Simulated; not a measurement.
According to PBE (plane waves, PAW), LiBr in the rock salt structure (Fm-3m) relaxes to a = 5.511 Å. Li has 6 nearest neighbours from 2.76 Å (octahedral); Br has 6 nearest neighbours from 2.76 Å (octahedral). Its formation energy from the elements is -1.54 eV/atom, with no fitted shifts.

It is gapped at this level: 4.91 eV (smallest direct gap 4.92 eV). The valence maximum lies on the K–Γ line, 78 % of the way from K and the conduction minimum at Γ. Electrons at the band edge weigh 0.35 mₑ (isotropic). The hole mass is 0.49, 1.8, 10 mₑ (principal values).

An equation-of-state fit gives a bulk modulus of 25.7 GPa.

Measured, for comparison: gap (eV) 7.60 [temperature not stated; as given in arXiv:2211.14644] against 4.91 (no spin–orbit coupling); a (Å) 5.459 [0 K or low temperature; as given in Klaus Doll, Hermann Stoll, Physical review. B, Condensed matter (1998), arXiv:cond-mat/9801031] against 5.511; B₀ (GPa) 26.3 [0 K or low temperature; 4 K; as given in Klaus Doll, Hermann Stoll, Physical review. B, Condensed matter (1998), arXiv:cond-mat/9801031] against 25.7. The calculation is for a static lattice.

The PBE relaxation kept the symmetry of its start. The references are the lowest solids computed at this level, not always the standard phases. Scalar-relativistic: spin–orbit coupling is off unless named, which matters more the heavier the elements.

Potentials: the later of the program's two PAW sets.
